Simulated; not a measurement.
For chalcopyrite AgAlS2, PBE (plane waves, PAW) gives:

```
Item                                                             Result
---------------------------------------------------------  ------------
equilibrium lattice constant a                                  5.742 Å
c axis length                                                  10.510 Å
bulk modulus B0                                                63.6 GPa
cohesive energy                                            3.79 eV/atom
band gap at a published cell (atoms relaxed with PBEsol)        1.96 eV
```

**Question.** What does r²SCAN (plane waves, PAW) give for the same quantities?

**Answer.** 
- lattice constant a: 5.733 Å (falls by 0.2 %)
- lattice parameter c: 10.336 Å (falls by 1.7 %)
- bulk modulus: 70.1 GPa (grows by 10 %)
- cohesive energy: 4.01 eV/atom (grows by 0.22 eV/atom)
- band gap at a published cell (atoms relaxed with PBEsol): 2.50 eV (increases by 0.54 eV)

For comparison: band gap 3.6 eV (measured, temperature not stated, no zero-point or thermal correction, direct or pseudo-direct at Γ; as tabulated in Ghosh et al. (2024), arXiv:2401.16805).

Changes are worked out from the printed values.

Unless a cell is named, each level is at its own relaxed cell (PBE 21.66, r²SCAN 21.23 Å³/atom). The published cell, the same for both gaps, is from arXiv:1011.1463 and has 20.71 Å³/atom.

Levels without +SOC have no spin–orbit coupling; where heavier elements are present it shifts gaps, mostly down, and can invert bands. Density-functional gaps are differences of (generalised) Kohn–Sham levels.

The program's density-functional and Hartree–Fock values are scalar-relativistic unless marked +SOC, with PAW data made under PBE.
